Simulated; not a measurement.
**SiN+ (triplet): wave-function methods side by side at distance Si1–N2 = 2.006 Å, 6-31G**

Aim: climb from Hartree-Fock through coupled cluster and multireference methods for SiN+ (triplet) at one geometry and basis, and see what each rung misses.

The runs use an electronic-structure code, Gaussian basis; 6-31G, core rule «outside noble gas», up to 6 orbitals frozen.

The runs, in order: UHF; CCSD(T) on ROHF; CCSD(T) on UHF; BCCD(T) on ROHF; CISD as a restricted active space (open shells left free, so some higher excitations enter); CCSDT(Q) on ROHF; CCSDT(Q) on UHF; CISDTQ; CCSDTQ on ROHF; CCSDTQ on UHF; CASSCF and MRCISD+Q, 4 electrons in 4 orbitals; CASSCF and NEVPT2, 4 electrons in 4 orbitals; CASSCF and MRCISD+Q, 8 electrons in 8 orbitals; CASSCF and NEVPT2, 8 electrons in 8 orbitals; Full CI.

19 further runs of the same task are left out: 4 for a known fault of the program, 13 that didn't finish, 2 set aside as unsound or not needed. Runs told in other sessions of the task aren't counted.

### Step 1. The system

The geometry derives from a PBE0/def2-TZVP stationary point (not a proven minimum). One bond is set to the value named and the two fragments are kept rigid.

2 atoms, charge 1, spin multiplicity 3.

Atoms are counted from 1 here; the program's logs count them from 0.

Bond lengths: Si1–N2 2.006 Å.

In the tables R marks a restricted open-shell determinant and U an unrestricted one; 'pair' is the active space of 4 electrons in 4 orbitals; 'valence' is the active space of 8 electrons in 8 orbitals; energies count from the table's Hartree-Fock row.

### Step 2. UHF

in.yaml

```yaml
crystal:
  periodic: [false, false, false]
  atoms:
    - {symbol: Si, position_ang: [0.000000, 0.000000, 0.000000]}
    - {symbol: N, position_ang: [0.000000, 0.000000, 2.006000]}
basis:
  gaussian: {orbitals: 6-31G}
total_charge: 1
magnetization: {spin_polarized: true, initial_magnetization: 2}
hamiltonian: {xc: hf}
output: {orbitals: {seedname: orbitals}}
```

Command:

```bash
$ dft run in.yaml --threads 1 --pin off --events-out ev --progress --plain --max-ram 2393MiB
```

Output:

```text
Functional definition: HF
  name "HF"
  cite "Fock, Z. Phys. 61, 126 (1930) doi:10.1007/BF01340294"
  parent pbe
  exchange = exact_x
  correlation = 0
272 factors; integrals over basis functions are off by at most 1.3e-4 eV
mean field evaluation 1: about -9319.6993 eV, gradient 3.7e1 eV
mean field evaluation 2: about -9319.7780 eV, gradient 3.6e1 eV
mean field evaluation 4: about -9329.2502 eV, gradient 5.3e0 eV
mean field evaluation 8: about -9330.2263 eV, gradient 2.3e0 eV
mean field evaluation 16: about -9331.4014 eV, gradient 1.7e-3 eV
mean field evaluation 32: about -9331.4014 eV, gradient 1.2e-3 eV
mean field evaluation 64: about -9326.1910 eV, gradient 2.6e1 eV
mean field evaluation 96: about -9331.2194 eV, gradient 4.1e-5 eV
mean field evaluation 128: about -9331.2181 eV, gradient 4.0e-2 eV
mean field evaluation 160: about -9327.0056 eV, gradient 8.8e0 eV
mean field evaluation 192: about -9331.2186 eV, gradient 1.2e-1 eV
mean field evaluation 224: about -9328.9386 eV, gradient 2.6e0 eV
mean field evaluation 256: about -9330.3169 eV, gradient 3.4e0 eV
mean field evaluation 288: about -9324.0192 eV, gradient 1.0e1 eV
mean field -9331.40139379 eV, -342.9226761707 hartree, gradient 1.2e-5 eV, S^2 2.882333; 10 other end points of the search recorded, 0 dependent functions left out
reference -9331.40139379 eV, -342.9226761707 hartree; 11, 9 occupied and 11, 13 virtual orbitals, 272 factors
Total energy: -9331.40139379 eV, -342.9226761707 hartree
```

Wall time 0.51 s (1 thread of Arm Neoverse V1, shared host).

From the report: ⟨S²⟩ of the determinant 2.882 (pure triplet: 2.00). The determinant of HF (⟨S²⟩ 2.88) is far from a pure spin state, so its energy mixes those of several spin states; that is harmless only where they are near-degenerate.

### Step 3. CCSD(T) on ROHF

in.yaml

```yaml
crystal:
  periodic: [false, false, false]
  atoms:
    - {symbol: Si, position_ang: [0.000000, 0.000000, 0.000000]}
    - {symbol: N, position_ang: [0.000000, 0.000000, 2.006000]}
basis:
  gaussian: {orbitals: 6-31G}
total_charge: 1
magnetization: {spin_polarized: false, initial_magnetization: 2}
correlation: {method: ccsd_t, electrons: outside_noble_gas}
```

Launched as before.

Output, cut to the lines that bear on the results:

```text
Functional definition: HF
  name "HF"
  cite "Fock, Z. Phys. 61, 126 (1930) doi:10.1007/BF01340294"
  parent pbe
[...]
272 factors; integrals over basis functions are off by at most 1.3e-4 eV
[...]
mean field -9331.02814830 eV, -342.9089596521 hartree, gradient 3.0e-6 eV, S^2 2.000000; 12 other end points of the search recorded, 0 dependent functions left out
[...]
determinant -9331.02814830 eV, -342.9089596521 hartree, with singles and doubles -9334.32869197 eV, -343.0302523948 hartree
determinant -9329.75157461 eV, -342.8620464343 hartree, with singles and doubles -9333.89304671 eV, -343.0142427266 hartree
determinant -9320.45552015 eV, -342.5204227339 hartree, with singles and doubles -9324.67072885 eV, -342.6753287965 hartree
determinant -9331.02814830 eV, -342.9089596521 hartree, with singles and doubles -9334.32956820 eV, -343.0302845957 hartree
determinant -9329.75157461 eV, -342.8620464343 hartree, with singles and doubles -9333.90333770 eV, -343.0146209136 hartree
unrestricted determinant -9331.40139379 eV, -342.9226761707 hartree, S^2 2.8823
6 core orbitals not correlated: weight in the atoms' cores, before any rotation towards them, 1.000 or more for the frozen orbitals, at most 0.000 for the correlated occupied ones
reference -9331.02814830 eV, -342.9089596521 hartree; 5, 3 occupied and 11, 13 virtual orbitals, 272 factors
second order -2.48510405 eV of doubles, -0.04259286 eV of singles
cycle   1  -3.30142172 eV  change   -1.8e-6 eV  update   5.0e-6
perturbative correction -0.08179278 eV, -0.0030058291 hartree
Total energy: -9334.41136280 eV, -343.0332904915 hartree
```

Wall time 1.3 s (1 thread of Arm Neoverse V1, shared host).

From the report: correlation -3.3832 eV; T1 0.041; largest double amplitude 0.10.

### Step 4. CCSD(T) on UHF

in.yaml: that of step 3 with these lines changed.

```diff
@@ -8,3 +8,3 @@
 total_charge: 1
-magnetization: {spin_polarized: false, initial_magnetization: 2}
+magnetization: {spin_polarized: true, initial_magnetization: 2}
 correlation: {method: ccsd_t, electrons: outside_noble_gas}
```

Same command.

Output, cut to the lines that bear on the results:

```text
Functional definition: HF
  name "HF"
  cite "Fock, Z. Phys. 61, 126 (1930) doi:10.1007/BF01340294"
  parent pbe
[...]
272 factors; integrals over basis functions are off by at most 1.3e-4 eV
[...]
mean field -9331.40139379 eV, -342.9226761707 hartree, gradient 7.7e-6 eV, S^2 2.882333; 16 other end points of the search recorded, 0 dependent functions left out
determinant -9331.40139379 eV, -342.9226761707 hartree, with singles and doubles -9333.95285440 eV, -343.0164406189 hartree
determinant -9331.21942840 eV, -342.9159890658 hartree, with singles and doubles -9334.31715296 eV, -343.0298283437 hartree
determinant -9331.21824824 eV, -342.9159456960 hartree, with singles and doubles -9334.27185798 eV, -343.0281637842 hartree
determinant -9331.21814940 eV, -342.9159420634 hartree, with singles and doubles -9334.33871949 eV, -343.0306208993 hartree
[...]
determinant -9331.40139379 eV, -342.9226761707 hartree, with singles and doubles -9334.04544066 eV, -343.0198431012 hartree
determinant -9331.21942840 eV, -342.9159890658 hartree, with singles and doubles -9334.34199528 eV, -343.0307412824 hartree
determinant -9331.21824824 eV, -342.9159456960 hartree, with singles and doubles -9334.34660055 eV, -343.0309105228 hartree
determinant -9331.21814940 eV, -342.9159420634 hartree, with singles and doubles -9334.34007671 eV, -343.0306707763 hartree
6 core orbitals not correlated: weight in the atoms' cores, before any rotation towards them, 1.000 or more for the frozen orbitals, at most 0.000 for the correlated occupied ones
reference -9331.21814940 eV, -342.9159420634 hartree; 5, 3 occupied and 11, 13 virtual orbitals, 272 factors
second order -2.25471533 eV of doubles, -0.00000000 eV of singles
cycle   1  -3.12192922 eV  change   -1.9e-6 eV  update   2.8e-6
perturbative correction -0.07186572 eV, -0.0026410165 hartree
Total energy: -9334.41194434 eV, -343.0333118627 hartree
```

Wall time 1.8 s (1 thread of Arm Neoverse V1, shared host).

From the report: ⟨S²⟩ of the determinant 2.129 (pure triplet: 2.00); correlation -3.1938 eV; T1 0.051; largest double amplitude 0.09.

### Step 5. BCCD(T) on ROHF

in.yaml: that of step 4 with these lines changed.

```diff
@@ -8,3 +8,3 @@
 total_charge: 1
-magnetization: {spin_polarized: true, initial_magnetization: 2}
-correlation: {method: ccsd_t, electrons: outside_noble_gas}
+magnetization: {spin_polarized: false, initial_magnetization: 2}
+correlation: {method: bccd_t, electrons: outside_noble_gas}
```

The command is unchanged.

Output, cut to the lines that bear on the results:

```text
Functional definition: HF
  name "HF"
  cite "Fock, Z. Phys. 61, 126 (1930) doi:10.1007/BF01340294"
  parent pbe
[...]
272 factors; integrals over basis functions are off by at most 1.3e-4 eV
[...]
mean field -9331.02814830 eV, -342.9089596521 hartree, gradient 3.0e-6 eV, S^2 2.000000; 12 other end points of the search recorded, 0 dependent functions left out
[...]
determinant -9331.02814830 eV, -342.9089596521 hartree, with singles and doubles -9334.32869197 eV, -343.0302523948 hartree
determinant -9329.75157461 eV, -342.8620464343 hartree, with singles and doubles -9333.89304671 eV, -343.0142427266 hartree
determinant -9320.45552015 eV, -342.5204227339 hartree, with singles and doubles -9324.67072885 eV, -342.6753287965 hartree
determinant -9331.02814830 eV, -342.9089596521 hartree, with singles and doubles -9334.32956820 eV, -343.0302845957 hartree
determinant -9329.75157461 eV, -342.8620464343 hartree, with singles and doubles -9333.90333770 eV, -343.0146209136 hartree
unrestricted determinant -9331.40139379 eV, -342.9226761707 hartree, S^2 2.8823
6 core orbitals not correlated: weight in the atoms' cores, before any rotation towards them, 1.000 or more for the frozen orbitals, at most 0.000 for the correlated occupied ones
reference -9331.02814830 eV, -342.9089596521 hartree; 5, 3 occupied and 11, 13 virtual orbitals, 272 factors
second order -2.48510405 eV of doubles, -0.04259286 eV of singles
cycle   1  -3.27483775 eV  change    2.7e-2 eV  update   1.6e-2
[...]
cycle  11  -3.27042650 eV  change    3.7e-6 eV  update   5.9e-6
perturbative correction -0.11129447 eV, -0.0040899965 hartree
Total energy: -9334.40986928 eV, -343.0332356057 hartree
```

It took 1.4 s on 1 thread of Arm Neoverse V1, shared host.

From the report: correlation -3.3817 eV; largest double amplitude 0.09.

### Step 6. CISD as a restricted active space (open shells left free, so some higher excitations enter)

in.yaml: that of step 5 with these lines changed.

```diff
@@ -9,2 +9,2 @@
 magnetization: {spin_polarized: false, initial_magnetization: 2}
-correlation: {method: bccd_t, electrons: outside_noble_gas}
+correlation: {active_space: {ras: {orbitals: [3, 2, 11], electrons: 8, max_holes: 2, max_particles: 2}, fixed_orbitals: true}}
```

Same command.

Output, cut to the lines that bear on the results:

```text
Functional definition: HF
  name "HF"
  cite "Fock, Z. Phys. 61, 126 (1930) doi:10.1007/BF01340294"
  parent pbe
[...]
272 factors; integrals over basis functions are off by at most 1.3e-4 eV
[...]
mean field -9331.02814830 eV, -342.9089596521 hartree, gradient 3.0e-6 eV, S^2 2.000000; 12 other end points of the search recorded, 0 dependent functions left out
reference -9331.02814830 eV, -342.9089596521 hartree; 11, 9 occupied and 11, 13 virtual orbitals, 272 factors
state -9334.15593515 eV, -343.0239036986 hartree
Total energy: -9334.15593515 eV, -343.0239036986 hartree
```

It took 0.81 s on 1 thread of Arm Neoverse V1, shared host.

From the report: 2,750 determinants.

### Step 7. CCSDT(Q) on ROHF

in.yaml: that of step 6 with these lines changed.

```diff
@@ -9,2 +9,2 @@
 magnetization: {spin_polarized: false, initial_magnetization: 2}
-correlation: {active_space: {ras: {orbitals: [3, 2, 11], electrons: 8, max_holes: 2, max_particles: 2}, fixed_orbitals: true}}
+correlation: {method: ccsdt_q, electrons: outside_noble_gas}
```

Same command.

Output, cut to the lines that bear on the results:

```text
Functional definition: HF
  name "HF"
  cite "Fock, Z. Phys. 61, 126 (1930) doi:10.1007/BF01340294"
  parent pbe
[...]
456 factors; integrals over basis functions are off by at most 4.8e-8 eV
[...]
mean field -9331.02818097 eV, -342.9089608526 hartree, gradient 3.0e-6 eV, S^2 2.000000; 12 other end points of the search recorded, 0 dependent functions left out
[...]
determinant -9331.02818097 eV, -342.9089608526 hartree, with singles and doubles -9334.32874698 eV, -343.0302544161 hartree
determinant -9329.75162530 eV, -342.8620482971 hartree, with singles and doubles -9333.89310754 eV, -343.0142449620 hartree
determinant -9320.45565124 eV, -342.5204275514 hartree, with singles and doubles -9324.67083798 eV, -342.6753328067 hartree
determinant -9331.02818097 eV, -342.9089608526 hartree, with singles and doubles -9334.32962283 eV, -343.0302866032 hartree
determinant -9329.75162530 eV, -342.8620482971 hartree, with singles and doubles -9333.90339743 eV, -343.0146231086 hartree
[...]
unrestricted determinant -9331.40143948 eV, -342.9226778500 hartree, S^2 2.8823
6 core orbitals not correlated: weight in the atoms' cores, before any rotation towards them, 1.000 or more for the frozen orbitals, at most 0.000 for the correlated occupied ones
reference -9331.02818097 eV, -342.9089608526 hartree; 5, 3 occupied and 11, 13 virtual orbitals, 456 factors
second order -2.48514304 eV of doubles, -0.04259168 eV of singles
cycle   1  -2.93372151 eV  change   -4.0e-1 eV  update   9.6e-2
[...]
cycle  22  -3.41338135 eV  change   -3.8e-7 eV  update   3.7e-7
perturbative correction -0.01057862 eV, -0.0003887570 hartree
Total energy: -9334.45214093 eV, -343.0347890603 hartree
```

Run time: 3.9 s. Hardware: 1 thread of Arm Neoverse V1, shared host.

From the report: correlation -3.4240 eV; T1 0.042; largest double amplitude 0.10.

### Step 8. CCSDT(Q) on UHF

in.yaml: that of step 7 with these lines changed.

```diff
@@ -8,3 +8,3 @@
 total_charge: 1
-magnetization: {spin_polarized: false, initial_magnetization: 2}
+magnetization: {spin_polarized: true, initial_magnetization: 2}
 correlation: {method: ccsdt_q, electrons: outside_noble_gas}
```

Same command.

Output, cut to the lines that bear on the results:

```text
Functional definition: HF
  name "HF"
  cite "Fock, Z. Phys. 61, 126 (1930) doi:10.1007/BF01340294"
  parent pbe
[...]
456 factors; integrals over basis functions are off by at most 4.8e-8 eV
[...]
mean field -9331.40143948 eV, -342.9226778500 hartree, gradient 8.1e-6 eV, S^2 2.882332; 17 other end points of the search recorded, 0 dependent functions left out
determinant -9331.40143948 eV, -342.9226778500 hartree, with singles and doubles -9333.95291143 eV, -343.0164427146 hartree
determinant -9331.21946165 eV, -342.9159902880 hartree, with singles and doubles -9334.31718919 eV, -343.0298296752 hartree
determinant -9331.21828424 eV, -342.9159470188 hartree, with singles and doubles -9334.27195534 eV, -343.0281673620 hartree
determinant -9331.21818085 eV, -342.9159432193 hartree, with singles and doubles -9334.33877367 eV, -343.0306228902 hartree
[...]
determinant -9331.21946165 eV, -342.9159902880 hartree, with singles and doubles -9334.34205194 eV, -343.0307433646 hartree
determinant -9331.21828424 eV, -342.9159470188 hartree, with singles and doubles -9334.34665250 eV, -343.0309124320 hartree
determinant -9331.21818085 eV, -342.9159432193 hartree, with singles and doubles -9334.34013178 eV, -343.0306728000 hartree
[...]
6 core orbitals not correlated: weight in the atoms' cores, before any rotation towards them, 1.000 or more for the frozen orbitals, at most 0.000 for the correlated occupied ones
reference -9331.21818085 eV, -342.9159432193 hartree; 5, 3 occupied and 11, 13 virtual orbitals, 456 factors
second order -2.25474253 eV of doubles, -0.00000000 eV of singles
cycle   1  -2.66359798 eV  change   -4.1e-1 eV  update   9.3e-2
[...]
cycle  23  -3.22563695 eV  change   -3.7e-7 eV  update   2.3e-7
perturbative correction -0.01191813 eV, -0.0004379832 hartree
Total energy: -9334.45573593 eV, -343.0349211741 hartree
```

Wall time 4.1 s (1 thread of Arm Neoverse V1, shared host).

From the report: ⟨S²⟩ of the determinant 2.129 (pure triplet: 2.00); correlation -3.2376 eV; T1 0.053; largest double amplitude 0.10.

### Step 9. CISDTQ

in.yaml

```yaml
crystal:
  periodic: [false, false, false]
  atoms:
    - {symbol: Si, position_ang: [0.000000, 0.000000, 0.000000]}
    - {symbol: N, position_ang: [0.000000, 0.000000, 2.006000]}
basis:
  gaussian: {orbitals: 6-31G}
total_charge: 1
magnetization: {spin_polarized: false, initial_magnetization: 2}
correlation: {active_space: {ras: {orbitals: [3, 2, 11], electrons: 8, max_holes: 4, max_particles: 4}, fixed_orbitals: true}}
```

Launched as before.

Output, cut to the lines that bear on the results:

```text
Functional definition: HF
  name "HF"
  cite "Fock, Z. Phys. 61, 126 (1930) doi:10.1007/BF01340294"
  parent pbe
[...]
272 factors; integrals over basis functions are off by at most 1.3e-4 eV
[...]
mean field -9331.02814830 eV, -342.9089596521 hartree, gradient 3.0e-6 eV, S^2 2.000000; 12 other end points of the search recorded, 0 dependent functions left out
reference -9331.02814830 eV, -342.9089596521 hartree; 11, 9 occupied and 11, 13 virtual orbitals, 272 factors
state -9334.44494249 eV, -343.0345245225 hartree
Total energy: -9334.44494249 eV, -343.0345245225 hartree
```

Run time: 2.7 s. Hardware: 1 thread of Arm Neoverse V1, shared host.

From the report: 142,604 determinants.

### Step 10. CCSDTQ on ROHF

in.yaml: that of step 9 with these lines changed.

```diff
@@ -9,2 +9,2 @@
 magnetization: {spin_polarized: false, initial_magnetization: 2}
-correlation: {active_space: {ras: {orbitals: [3, 2, 11], electrons: 8, max_holes: 4, max_particles: 4}, fixed_orbitals: true}}
+correlation: {method: ccsdtq, electrons: outside_noble_gas}
```

Launched as before.

Output, cut to the lines that bear on the results:

```text
Functional definition: HF
  name "HF"
  cite "Fock, Z. Phys. 61, 126 (1930) doi:10.1007/BF01340294"
  parent pbe
[...]
456 factors; integrals over basis functions are off by at most 4.8e-8 eV
[...]
mean field -9331.02818097 eV, -342.9089608526 hartree, gradient 3.0e-6 eV, S^2 2.000000; 12 other end points of the search recorded, 0 dependent functions left out
[...]
determinant -9331.02818097 eV, -342.9089608526 hartree, with singles and doubles -9334.32874698 eV, -343.0302544161 hartree
determinant -9329.75162530 eV, -342.8620482971 hartree, with singles and doubles -9333.89310754 eV, -343.0142449620 hartree
determinant -9320.45565124 eV, -342.5204275514 hartree, with singles and doubles -9324.67083798 eV, -342.6753328067 hartree
determinant -9331.02818097 eV, -342.9089608526 hartree, with singles and doubles -9334.32962283 eV, -343.0302866032 hartree
determinant -9329.75162530 eV, -342.8620482971 hartree, with singles and doubles -9333.90339743 eV, -343.0146231086 hartree
[...]
unrestricted determinant -9331.40143948 eV, -342.9226778500 hartree, S^2 2.8823
6 core orbitals not correlated: weight in the atoms' cores, before any rotation towards them, 1.000 or more for the frozen orbitals, at most 0.000 for the correlated occupied ones
reference -9331.02818097 eV, -342.9089608526 hartree; 5, 3 occupied and 11, 13 virtual orbitals, 456 factors
second order -2.48514304 eV of doubles, -0.04259168 eV of singles
cycle   1  -2.93372151 eV  change   -4.0e-1 eV  update   9.6e-2
[...]
cycle  23  -3.42499955 eV  change   -3.2e-7 eV  update   3.7e-7
Total energy: -9334.45318052 eV, -343.0348272643 hartree
```

It took 22 s on 1 thread of Arm Neoverse V1, shared host.

From the report: correlation -3.4250 eV; T1 0.041; largest double amplitude 0.10.

### Step 11. CCSDTQ on UHF

in.yaml: that of step 10 with these lines changed.

```diff
@@ -8,3 +8,3 @@
 total_charge: 1
-magnetization: {spin_polarized: false, initial_magnetization: 2}
+magnetization: {spin_polarized: true, initial_magnetization: 2}
 correlation: {method: ccsdtq, electrons: outside_noble_gas}
```

The command is unchanged.

Output, cut to the lines that bear on the results:

```text
Functional definition: HF
  name "HF"
  cite "Fock, Z. Phys. 61, 126 (1930) doi:10.1007/BF01340294"
  parent pbe
[...]
456 factors; integrals over basis functions are off by at most 4.8e-8 eV
[...]
mean field -9331.40143948 eV, -342.9226778500 hartree, gradient 8.1e-6 eV, S^2 2.882332; 17 other end points of the search recorded, 0 dependent functions left out
determinant -9331.40143948 eV, -342.9226778500 hartree, with singles and doubles -9333.95291143 eV, -343.0164427146 hartree
determinant -9331.21946165 eV, -342.9159902880 hartree, with singles and doubles -9334.31718919 eV, -343.0298296752 hartree
determinant -9331.21828424 eV, -342.9159470188 hartree, with singles and doubles -9334.27195534 eV, -343.0281673620 hartree
determinant -9331.21818085 eV, -342.9159432193 hartree, with singles and doubles -9334.33877367 eV, -343.0306228902 hartree
[...]
determinant -9331.40143948 eV, -342.9226778500 hartree, with singles and doubles -9334.04550073 eV, -343.0198453087 hartree
determinant -9331.21946165 eV, -342.9159902880 hartree, with singles and doubles -9334.34205194 eV, -343.0307433646 hartree
determinant -9331.21828424 eV, -342.9159470188 hartree, with singles and doubles -9334.34665250 eV, -343.0309124320 hartree
determinant -9331.21818085 eV, -342.9159432193 hartree, with singles and doubles -9334.34013178 eV, -343.0306728000 hartree
[...]
6 core orbitals not correlated: weight in the atoms' cores, before any rotation towards them, 1.000 or more for the frozen orbitals, at most 0.000 for the correlated occupied ones
reference -9331.21818085 eV, -342.9159432193 hartree; 5, 3 occupied and 11, 13 virtual orbitals, 456 factors
second order -2.25474253 eV of doubles, -0.00000000 eV of singles
cycle   1  -2.66359798 eV  change   -4.1e-1 eV  update   9.3e-2
[...]
cycle  23  -3.23573577 eV  change   -2.7e-7 eV  update   8.2e-7
Total energy: -9334.45391662 eV, -343.0348543156 hartree
```

Wall time 23 s (1 thread of Arm Neoverse V1, shared host).

From the report: ⟨S²⟩ of the determinant 2.129 (pure triplet: 2.00); correlation -3.2357 eV; T1 0.053; largest double amplitude 0.10.

(Continued in part 2 of 2.)
